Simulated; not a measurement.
According to PBE in a plane-wave PAW code, K in the bcc (W type) structure (Im-3m) relaxes to a = 5.282 Å.

Electronic character: metallic (no gap).

Measured, for comparison: a (Å) 5.212 [static lattice; 0 K; as given in Gábor I. Csonka, John P. Perdew, Adrienn Ruzsinszky et al., Physical Review B (2009), arXiv:0903.4037] against 5.282. The calculation is for a static lattice.

The PBE relaxation kept the symmetry of its start.

Potentials: the earlier of the program's two PAW sets.
